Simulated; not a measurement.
System: CH3S, charge 0, doublet. CH3S (SMILES [S]C, doublet).
B3LYP-D3(BJ)/def2-TZVP minimum from the program:
```xyz
5

C     -0.0139     1.1056     0.0124
S      0.0013    -0.6916    -0.0079
H      1.0336     1.4242     0.0401
H     -0.5062     1.4939     0.9033
H     -0.4650     1.5146    -0.8909
```
Charge 0, spin multiplicity 2.

Quantity: enthalpy of formation at 298 K (by atomisation, with harmonic B3LYP-D3(BJ) thermal terms and the atoms' measured values of the G2/97 table; no spin-orbit terms), in kJ/mol. UHF or UKS for unpaired electrons; spin-orbit terms are left out. CBS(X,Y): correlation extrapolated as X^-3, Hartree-Fock from the larger set (Q,5: extrapolated as (X+1)exp(-9√X)). A bracket is a step between two methods taken in the basis named. Functionals run without relativity, which enters their misses. Double hybrids freeze cores in their MP2 part. 'core' is core correlation in cc-pwCVTZ (1s frozen past Ne), 'X2C' scalar relativity in cc-pVTZ-DK, both at CCSD(T). Where a partner has so few electrons that a lower coupled-cluster level is exact, that level stands in.

Measured: 29.8 kcal/mol, 124.7 kJ/mol (G2/97 table in ASE (Curtiss et al.)); atomic spin-orbit terms, which the calculations lack, would raise the computed values.

Problem. How far off this value is PBE/def2-TZVPD, in which direction, and which of these levels come nearer: r2SCAN/def2-TZVPD, B3LYP/def2-TZVPD, PBE0/def2-TZVPD, wB97M-V/def2-TZVPD, B2PLYP/def2-TZVPD, CCSD(T)/CBS(cc-pV(Q+d)Z,cc-pV(5+d)Z) + core + X2C, CCSD(T)/CBS(cc-pV(Q+d)Z,cc-pV(5+d)Z) + [CCSDT(Q) - CCSD(T)]/cc-pV(D+d)Z + core + X2C?

Solution. PBE gives 91.9 kJ/mol, 32.8 kJ/mol below it. Errors of the others: r2SCAN/def2-TZVPD -15.2; B3LYP/def2-TZVPD -2.5; PBE0/def2-TZVPD -11.9; wB97M-V/def2-TZVPD -12.3; B2PLYP/def2-TZVPD 15.4; CCSD(T)/CBS(cc-pV(Q+d)Z,cc-pV(5+d)Z) + core + X2C -5.9; CCSD(T)/CBS(cc-pV(Q+d)Z,cc-pV(5+d)Z) + [CCSDT(Q) - CCSD(T)]/cc-pV(D+d)Z + core + X2C -7.2 kJ/mol. Nearer than PBE: r2SCAN/def2-TZVPD, B3LYP/def2-TZVPD, PBE0/def2-TZVPD, wB97M-V/def2-TZVPD, B2PLYP/def2-TZVPD, CCSD(T)/CBS(cc-pV(Q+d)Z,cc-pV(5+d)Z) + core + X2C, CCSD(T)/CBS(cc-pV(Q+d)Z,cc-pV(5+d)Z) + [CCSDT(Q) - CCSD(T)]/cc-pV(D+d)Z + core + X2C.
